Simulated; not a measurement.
# CHOSi+ (singlet): correlated methods under varied settings

Aim: run CHOSi+ (singlet) at one geometry under a spread of methods and options, and see what each costs and gives.

Computed with an electronic-structure code, Gaussian basis. Level: the settings change from run to run.

17 further runs of the same task are left out: 5 that didn't finish, 12 set aside as unsound or not needed.

## Step 1: The geometry

The geometry is a PBE0/def2-TZVP stationary point (not a proven minimum) of the parent state, kept for this charge and spin.

4 atoms, charge 1, spin multiplicity 1.

Atoms are counted from 1 here; the program's logs count them from 0.

Bond lengths: O1–C2 1.331 Å, O1–Si3 1.857 Å, C2–Si3 1.748 Å, C2–H4 1.085 Å. Angles: C2–O1–Si3 64.0°, O1–C2–Si3 72.8°, O1–C2–H4 121.1°, Si3–C2–H4 166.2°, O1–Si3–C2 43.2°.

## Step 2: CCSD on RHF/cc-pVDZ

Input file in.yaml:

```yaml
crystal:
  periodic: [false, false, false]
  atoms:
    - {symbol: O, position_ang: [0.000000, -0.668907, 0.842254]}
    - {symbol: C, position_ang: [0.000000, 0.660489, 0.770206]}
    - {symbol: Si, position_ang: [0.000000, 0.053019, -0.869044]}
    - {symbol: H, position_ang: [0.000000, 1.270023, 1.668016]}
basis:
  gaussian: {orbitals: cc-pVDZ}
total_charge: 1
magnetization: {spin_polarized: false}
correlation: {method: ccsd, electrons: all}
scf: {lower_state_search: light}
```

The run is started by

```sh
> dft run in.yaml --threads 1 --pin off --events-out ev --progress --plain --max-ram 2393MiB
```

Standard output:

```text
Functional definition: HF
  name "HF"
  cite "Fock, Z. Phys. 61, 126 (1930) doi:10.1007/BF01340294"
  parent pbe
  exchange = exact_x
  correlation = 0
488 factors; integrals over basis functions are off by at most 1.1e-3 eV
mean field evaluation 1: about -10930.4640 eV, gradient 5.2e1 eV
mean field evaluation 2: about -10930.4681 eV, gradient 5.2e1 eV
mean field evaluation 4: about -10935.9417 eV, gradient 3.8e0 eV
mean field evaluation 8: about -10935.9978 eV, gradient 1.3e-3 eV
mean field evaluation 16: about -10935.9912 eV, gradient 2.6e-1 eV
mean field -10935.99775997 eV, -401.8905049935 hartree, gradient 1.0e-6 eV, S^2 0.000000; 0 other end points of the search recorded, 0 dependent functions left out
reference -10935.99775997 eV, -401.8905049935 hartree; 14, 14 occupied and 37, 37 virtual orbitals, 488 factors
second order -10.58488210 eV of doubles, -0.00000000 eV of singles
cycle   1  -10.48558993 eV  change    9.9e-2 eV  update   1.2e-1
cycle   2  -10.94351328 eV  change   -4.6e-1 eV  update   4.3e-2
cycle   3  -11.09198405 eV  change   -1.5e-1 eV  update   2.4e-2
cycle   4  -11.07662005 eV  change    1.5e-2 eV  update   6.0e-3
cycle   5  -11.07945910 eV  change   -2.8e-3 eV  update   2.6e-3
cycle   6  -11.08029593 eV  change   -8.4e-4 eV  update   8.1e-4
cycle   7  -11.07976702 eV  change    5.3e-4 eV  update   3.2e-4
cycle   8  -11.07969273 eV  change    7.4e-5 eV  update   9.8e-5
cycle   9  -11.07970059 eV  change   -7.9e-6 eV  update   3.0e-5
Total energy: -10947.07746056 eV, -402.2976764800 hartree
```

Wall time 0.66 s (1 thread of Arm Neoverse V2, shared host).

From the report: correlation -11.0797 eV; T1 0.016; largest double amplitude 0.08.

## Step 3: CCSD(T) on UHF/cc-pVDZ

in.yaml, as its differences from that of step 2:

```diff
@@ -10,4 +10,4 @@
 total_charge: 1
-magnetization: {spin_polarized: false}
-correlation: {method: ccsd, electrons: all}
-scf: {lower_state_search: light}
+magnetization: {spin_polarized: true, initial_magnetization: 0}
+correlation: {method: ccsd_t, electrons: all}
+output: {forces: true}
```

Launched as before.

Standard output, shortened:

```text
Functional definition: HF
  name "HF"
  cite "Fock, Z. Phys. 61, 126 (1930) doi:10.1007/BF01340294"
  parent pbe
[...]
488 factors; integrals over basis functions are off by at most 1.1e-3 eV
[...]
mean field -10935.99775997 eV, -401.8905049935 hartree, gradient 2.2e-6 eV, S^2 0.000000; 8 other end points of the search recorded, 0 dependent functions left out
determinant -10935.99775997 eV, -401.8905049935 hartree, with singles and doubles -10947.07739781 eV, -402.2976741740 hartree
determinant -10933.33620756 eV, -401.7926947464 hartree, with singles and doubles -10944.13056758 eV, -402.1893801603 hartree
reference -10935.99775997 eV, -401.8905049935 hartree; 14, 14 occupied and 37, 37 virtual orbitals, 488 factors
second order -10.58488210 eV of doubles, -0.00000000 eV of singles
cycle   1  -11.07951013 eV  change    1.3e-4 eV  update   8.3e-4
[...]
cycle   9  -11.07969380 eV  change    2.5e-7 eV  update   1.9e-7
perturbative correction -0.45034455 eV, -0.0165498570 hartree
[...]
Total energy: -10947.52779833 eV, -402.3142260876 hartree
Atom 0 at     0.000000    -0.668907     0.842254 Å, force    -0.000000     2.749405     0.108010 eV/Å
Atom 1 at     0.000000     0.660489     0.770206 Å, force    -0.000000    -1.732519     3.260150 eV/Å
Atom 2 at     0.000000     0.053019    -0.869044 Å, force     0.000000    -1.281851    -3.889754 eV/Å
Atom 3 at     0.000000     1.270023     1.668016 Å, force     0.000000     0.264965     0.521594 eV/Å
Dipole moment:     0.000000     0.446841    -0.102435 e Å
```

It took 27 s on 1 thread of Arm Neoverse V2, shared host; peak memory 0.3 GiB.

From the report: ⟨S²⟩ of the determinant 0.000 (pure singlet: 0.00); correlation -11.5300 eV; T1 0.016; largest double amplitude 0.08.

## Step 4: MP2 on RHF/def2-mTZVP

in.yaml, as its differences from that of step 3:

```diff
@@ -8,6 +8,5 @@
 basis:
-  gaussian: {orbitals: cc-pVDZ}
+  gaussian: {orbitals: def2-mTZVP}
 total_charge: 1
-magnetization: {spin_polarized: true, initial_magnetization: 0}
-correlation: {method: ccsd_t, electrons: all}
-output: {forces: true}
+magnetization: {spin_polarized: false}
+correlation: {method: mp2, electrons: outside_noble_gas}
```

Launched as before.

Standard output:

```text
Functional definition: HF
  name "HF"
  cite "Fock, Z. Phys. 61, 126 (1930) doi:10.1007/BF01340294"
  parent pbe
  exchange = exact_x
  correlation = 0
603 factors; integrals over basis functions are off by at most 1.3e-3 eV
mean field evaluation 1: about -10930.7476 eV, gradient 5.7e1 eV
mean field evaluation 2: about -10930.7517 eV, gradient 5.7e1 eV
mean field evaluation 4: about -10936.9263 eV, gradient 4.9e0 eV
mean field evaluation 8: about -10937.0044 eV, gradient 1.2e-3 eV
mean field -10937.00444580 eV, -401.9275000153 hartree, gradient 3.4e-6 eV, S^2 0.000000; 0 other end points of the search recorded, 0 dependent functions left out
7 core orbitals not correlated: weight in the atoms' cores, before any rotation towards them, 1.000 or more for the frozen orbitals, at most 0.000 for the correlated occupied ones
reference -10937.00444580 eV, -401.9275000153 hartree; 7, 7 occupied and 54, 54 virtual orbitals, 603 factors
second order -10.65015865 eV of doubles, -0.00000000 eV of singles
Total energy: -10947.65460445 eV, -402.3188861268 hartree
```

Run time: 0.42 s. Hardware: 1 thread of Arm Neoverse V2, shared host.

## Step 5: MRCISD+Q(relaxed)(6,7)/6-31G

in.yaml, as its differences from that of step 4:

```diff
@@ -8,5 +8,5 @@
 basis:
-  gaussian: {orbitals: def2-mTZVP}
+  gaussian: {orbitals: 6-31G}
 total_charge: 1
-magnetization: {spin_polarized: false}
-correlation: {method: mp2, electrons: outside_noble_gas}
+hamiltonian: {pseudopotentials: {relativity: none}}
+correlation: {method: fic_mrcisd_q_relaxed, electrons: outside_noble_gas, active_space: {window: {electrons: 6, orbitals: 7}, states: [{multiplicity: 1, weights: [0.5, 0.5, 1, 1]}, {multiplicity: 3, weights: [1]}]}}
```

Same command.

Standard output:

```text
Functional definition: HF
  name "HF"
  cite "Fock, Z. Phys. 61, 126 (1930) doi:10.1007/BF01340294"
  parent pbe
  exchange = exact_x
  correlation = 0
691 factors; integrals over basis functions are off by at most 6.6e-8 eV
mean field evaluation 1: about -10926.8868 eV, gradient 5.2e1 eV
mean field evaluation 2: about -10926.8976 eV, gradient 5.2e1 eV
mean field evaluation 4: about -10932.4600 eV, gradient 3.0e0 eV
mean field evaluation 8: about -10932.5065 eV, gradient 1.4e-1 eV
mean field -10932.50678821 eV, -401.7622141476 hartree, gradient 2.8e-6 eV, S^2 0.000000; 0 other end points of the search recorded, 0 dependent functions left out; unrestricted orbitals would lower it
[... 1 line left out ...]
state -10934.51414453 eV, -401.8359831317 hartree
state -10931.00312486 eV, -401.7069555386 hartree
state -10930.25759982 eV, -401.6795579988 hartree
state -10928.37415534 eV, -401.6103426907 hartree
contracted CI cycle   1: correlation 0.00000000 eV, 0.0000000000 hartree, residual 1.95e1 eV
contracted CI cycle   2: correlation -4.89504683 eV, -0.1798896530 hartree, residual 4.33e0 eV
contracted CI cycle   3: correlation -5.17968709 eV, -0.1903499896 hartree, residual 1.99e0 eV
contracted CI cycle   4: correlation -5.23282946 eV, -0.1923029359 hartree, residual 7.80e-1 eV
contracted CI cycle   5: correlation -5.24197893 eV, -0.1926391724 hartree, residual 3.18e-1 eV
contracted CI cycle   6: correlation -5.24348778 eV, -0.1926946216 hartree, residual 1.49e-1 eV
contracted CI cycle   7: correlation -5.24381636 eV, -0.1927066968 hartree, residual 6.11e-2 eV
contracted CI cycle   8: correlation -5.24387707 eV, -0.1927089280 hartree, residual 2.49e-2 eV
contracted CI cycle   9: correlation -5.24388741 eV, -0.1927093079 hartree, residual 1.18e-2 eV
contracted CI cycle  10: correlation -5.24388965 eV, -0.1927093903 hartree, residual 5.23e-3 eV
contracted CI cycle  11: correlation -5.24389012 eV, -0.1927094073 hartree, residual 2.20e-3 eV
contracted CI cycle  12: correlation -5.24389020 eV, -0.1927094103 hartree, residual 9.34e-4 eV
state -10934.51414453 eV, -401.8359831317 hartree; corrected -10940.25013597 eV, -402.0467769291 hartree
contracted CI cycle   1: correlation 0.00000000 eV, 0.0000000000 hartree, residual 1.95e1 eV
contracted CI cycle   2: correlation -5.07549423 eV, -0.1865209726 hartree, residual 4.49e0 eV
contracted CI cycle   3: correlation -5.42808172 eV, -0.1994783239 hartree, residual 1.92e0 eV
contracted CI cycle   4: correlation -5.49202686 eV, -0.2018282644 hartree, residual 8.90e-1 eV
contracted CI cycle   5: correlation -5.50607462 eV, -0.2023445101 hartree, residual 4.51e-1 eV
contracted CI cycle   6: correlation -5.50980711 eV, -0.2024816766 hartree, residual 2.22e-1 eV
contracted CI cycle   7: correlation -5.51068576 eV, -0.2025139665 hartree, residual 1.01e-1 eV
contracted CI cycle   8: correlation -5.51085619 eV, -0.2025202297 hartree, residual 4.54e-2 eV
contracted CI cycle   9: correlation -5.51089150 eV, -0.2025215271 hartree, residual 2.00e-2 eV
contracted CI cycle  10: correlation -5.51089861 eV, -0.2025217885 hartree, residual 1.01e-2 eV
contracted CI cycle  11: correlation -5.51090073 eV, -0.2025218665 hartree, residual 6.08e-3 eV
contracted CI cycle  12: correlation -5.51090139 eV, -0.2025218908 hartree, residual 2.98e-3 eV
contracted CI cycle  13: correlation -5.51090157 eV, -0.2025218973 hartree, residual 1.56e-3 eV
contracted CI cycle  14: correlation -5.51090162 eV, -0.2025218990 hartree, residual 7.74e-4 eV
state -10931.00312486 eV, -401.7069555386 hartree; corrected -10937.18115169 eV, -401.9339938370 hartree
contracted CI cycle   1: correlation -0.00000000 eV, -0.0000000000 hartree, residual 1.94e1 eV
contracted CI cycle   2: correlation -4.83580379 eV, -0.1777125116 hartree, residual 4.33e0 eV
contracted CI cycle   3: correlation -5.15798199 eV, -0.1895523420 hartree, residual 1.92e0 eV
contracted CI cycle   4: correlation -5.21704841 eV, -0.1917229930 hartree, residual 8.82e-1 eV
[... 197 lines left out ...]
state -10930.33532775 eV, -401.6824144475 hartree; corrected -10936.19519322 eV, -401.8977605315 hartree
contracted CI cycle   1: correlation 0.00000000 eV, 0.0000000000 hartree, residual 1.99e1 eV
contracted CI cycle   2: correlation -4.61849152 eV, -0.1697264328 hartree, residual 4.26e0 eV
contracted CI cycle   3: correlation -4.92137250 eV, -0.1808571034 hartree, residual 1.63e0 eV
contracted CI cycle   4: correlation -4.96834322 eV, -0.1825832456 hartree, residual 7.24e-1 eV
contracted CI cycle   5: correlation -4.99203608 eV, -0.1834539424 hartree, residual 9.65e-1 eV
contracted CI cycle   6: correlation -4.85913524 eV, -0.1785699265 hartree, residual 3.59e0 eV
contracted CI cycle   7: correlation -4.96111431 eV, -0.1823175880 hartree, residual 6.67e-1 eV
contracted CI cycle   8: correlation -4.97069977 eV, -0.1826698472 hartree, residual 3.34e-1 eV
contracted CI cycle   9: correlation -4.97381898 eV, -0.1827844760 hartree, residual 2.43e-1 eV
contracted CI cycle  10: correlation -4.97541510 eV, -0.1828431326 hartree, residual 1.53e-1 eV
contracted CI cycle  11: correlation -4.97767376 eV, -0.1829261366 hartree, residual 3.88e-1 eV
contracted CI cycle  12: correlation -4.97339416 eV, -0.1827688642 hartree, residual 2.98e-1 eV
contracted CI cycle  13: correlation -4.97483119 eV, -0.1828216742 hartree, residual 1.09e-1 eV
contracted CI cycle  14: correlation -4.97509659 eV, -0.1828314273 hartree, residual 5.41e-2 eV
contracted CI cycle  15: correlation -4.97517546 eV, -0.1828343260 hartree, residual 3.60e-2 eV
contracted CI cycle  16: correlation -4.97521439 eV, -0.1828357566 hartree, residual 2.43e-2 eV
contracted CI cycle  17: correlation -4.97544142 eV, -0.1828440997 hartree, residual 2.37e-1 eV
contracted CI cycle  18: correlation -4.97516607 eV, -0.1828339808 hartree, residual 3.15e-2 eV
contracted CI cycle  19: correlation -4.97518603 eV, -0.1828347145 hartree, residual 1.25e-2 eV
contracted CI cycle  20: correlation -4.97518952 eV, -0.1828348427 hartree, residual 6.18e-3 eV
contracted CI cycle  21: correlation -4.97519059 eV, -0.1828348820 hartree, residual 4.92e-3 eV
contracted CI cycle  22: correlation -4.97519167 eV, -0.1828349216 hartree, residual 6.00e-3 eV
contracted CI cycle  23: correlation -4.97518905 eV, -0.1828348251 hartree, residual 9.83e-3 eV
contracted CI cycle  24: correlation -4.97519027 eV, -0.1828348701 hartree, residual 2.56e-3 eV
contracted CI cycle  25: correlation -4.97519042 eV, -0.1828348756 hartree, residual 1.35e-3 eV
state -10928.66939205 eV, -401.6211924396 hartree; corrected -10934.05179659 eV, -401.8189921583 hartree
state -10931.71407133 eV, -401.7330823395 hartree
contracted CI cycle   1: correlation 0.00000000 eV, 0.0000000000 hartree, residual 2.07e1 eV
contracted CI cycle   2: correlation -5.04566031 eV, -0.1854245964 hartree, residual 4.67e0 eV
contracted CI cycle   3: correlation -5.44024701 eV, -0.1999253902 hartree, residual 1.81e0 eV
contracted CI cycle   4: correlation -5.50836896 eV, -0.2024288257 hartree, residual 8.32e-1 eV
contracted CI cycle   5: correlation -5.52369600 eV, -0.2029920840 hartree, residual 4.51e-1 eV
contracted CI cycle   6: correlation -5.52803086 eV, -0.2031513870 hartree, residual 2.06e-1 eV
contracted CI cycle   7: correlation -5.52893115 eV, -0.2031844722 hartree, residual 9.61e-2 eV
contracted CI cycle   8: correlation -5.52914857 eV, -0.2031924621 hartree, residual 4.81e-2 eV
contracted CI cycle   9: correlation -5.52920588 eV, -0.2031945684 hartree, residual 2.82e-2 eV
contracted CI cycle  10: correlation -5.52922279 eV, -0.2031951896 hartree, residual 1.51e-2 eV
contracted CI cycle  11: correlation -5.52922727 eV, -0.2031953545 hartree, residual 6.48e-3 eV
contracted CI cycle  12: correlation -5.52922809 eV, -0.2031953846 hartree, residual 2.53e-3 eV
contracted CI cycle  13: correlation -5.52922822 eV, -0.2031953894 hartree, residual 1.05e-3 eV
contracted CI cycle  14: correlation -5.52922825 eV, -0.2031953904 hartree, residual 4.93e-4 eV
state -10931.71407133 eV, -401.7330823395 hartree; corrected -10937.85407489 eV, -401.9587233086 hartree
state -10934.69390518 eV, -401.8425892136 hartree; corrected -10940.23649966 eV, -402.0462758038 hartree
state -10931.09870423 eV, -401.7104680155 hartree; corrected -10937.14508102 eV, -401.9326682643 hartree
state -10929.97341340 eV, -401.6691143402 hartree; corrected -10936.04299338 eV, -401.8921672907 hartree
state -10928.48135723 eV, -401.6142822877 hartree; corrected -10934.68148464 eV, -401.8421327673 hartree
state -10931.92599865 eV, -401.7408705250 hartree; corrected -10937.93197775 eV, -401.9615861859 hartree
WARN: the results are in doubt because another end's mean lies 0.082 eV lower, and its corrected mean 0.161 eV higher
Total energy: -10936.83681153 eV, -401.9213395695 hartree
In doubt: another end's mean lies 0.082 eV lower, and its corrected mean 0.161 eV higher
```

Wall time 29 s (1 thread of Arm Neoverse V2, shared host).

From the report: 617 determinants; active occupations (of the averaged states) 1.90, 1.69, 1.36, 0.67, 0.32, 0.05, 0.02. The program marks this result as in doubt; its last lines say why.

## Step 6: CCSD(T)/cc-pVDZ

Input file in.yaml:

```yaml
crystal:
  periodic: [false, false, false]
  atoms:
    - {symbol: O, position_ang: [0.000000, -0.668907, 0.842254]}
    - {symbol: C, position_ang: [0.000000, 0.660489, 0.770206]}
    - {symbol: Si, position_ang: [0.000000, 0.053019, -0.869044]}
    - {symbol: H, position_ang: [0.000000, 1.270023, 1.668016]}
basis:
  gaussian: {orbitals: cc-pVDZ}
total_charge: 1
magnetization: {spin_polarized: true, initial_magnetization: 0}
hamiltonian: {xc: {name: B3LYP}, pseudopotentials: {relativity: scalar}}
correlation: {method: ccsd_t, electrons: all}
output: {forces: true}
```

Launched as before.

Standard output, shortened:

```text
Functional definition: B3LYP
  name "B3LYP"
  cite "Stephens, Devlin, Chabalowski & Frisch, J. Phys. Chem. 98, 11623 (1994) doi:10.1021/j100096a001"
  cite "Becke, Phys. Rev. A 38, 3098 (1988) doi:10.1103/PhysRevA.38.3098"
  cite "Lee, Yang & Parr, Phys. Rev. B 37, 785 (1988) doi:10.1103/PhysRevB.37.785"
  cite "Vosko, Wilk & Nusair, Can. J. Phys. 58, 1200 (1980) doi:10.1139/p80-159"
[...]
488 factors; integrals over basis functions are off by at most 1.1e-3 eV
[...]
mean field -10984.32489259 eV, -403.6664943600 hartree, gradient 6.3e-7 eV, S^2 0.000000; 2 other end points of the search recorded, 0 dependent functions left out
reference -10951.99383399 eV, -402.4783498711 hartree; 14, 14 occupied and 37, 37 virtual orbitals, 488 factors
second order -11.25560436 eV of doubles, -0.41797212 eV of singles
cycle   1  -10.85558752 eV  change    8.0e-1 eV  update   1.4e-1
[...]
cycle  13  -11.52414866 eV  change   -7.8e-7 eV  update   3.8e-7
perturbative correction -0.51245019 eV, -0.0188321970 hartree
[...]
Total energy: -10964.03043284 eV, -402.9206867200 hartree
Relativity: scalar
Atom 0 at     0.000000    -0.668907     0.842254 Å, force    -0.000000     2.733961     0.119687 eV/Å
Atom 1 at     0.000000     0.660489     0.770206 Å, force    -0.000000    -1.724121     3.236716 eV/Å
Atom 2 at     0.000000     0.053019    -0.869044 Å, force     0.000000    -1.272004    -3.880379 eV/Å
Atom 3 at     0.000000     1.270023     1.668016 Å, force    -0.000000     0.262164     0.523975 eV/Å
Dipole moment:    -0.000000     0.446146    -0.104495 e Å
```

It took 28 s on 1 thread of Arm Neoverse V2, shared host; peak memory 0.3 GiB.

From the report: ⟨S²⟩ of the determinant 0.000 (pure singlet: 0.00); correlation -12.0366 eV; T1 0.008; largest double amplitude 0.08. The orbitals are Kohn-Sham ones, so correlation energy and T1 don't compare with those on Hartree-Fock orbitals.

## Step 7: All runs side by side

 † marks a result that the program doubts.

```tsv
level	correlated	functions	energy (eV)	time
CCSD on RHF/cc-pVDZ	all	51	-10947.0775	0.66 s
CCSD(T) on UHF/cc-pVDZ	all	51	-10947.5278	27 s
MP2 on RHF/def2-mTZVP	outside noble gas	68	-10947.6546	0.42 s
MRCISD+Q(relaxed)(6,7)/6-31G (mean of several states) †	outside noble gas	33	-10936.8368	29 s
CCSD(T)/cc-pVDZ (on B3LYP orbitals, relativity set)	all	51	-10964.0304	28 s
```

## Step 8: What came out

| quantity | value |
| --- | --- |
| runs | 5 |
| quickest | MP2 on RHF/def2-mTZVP, 0.42 s |
| slowest | MRCISD+Q(relaxed)(6,7)/6-31G (mean of several states) †, 29 s |

**Reading.** Total energies in different bases, with other cores or another treatment of relativity can't be set against each other. MRCISD+Q(relaxed)(6,7)/6-31G (mean of several states) † took 68 times as long as MP2 on RHF/def2-mTZVP; the jobs differ in more than the method.
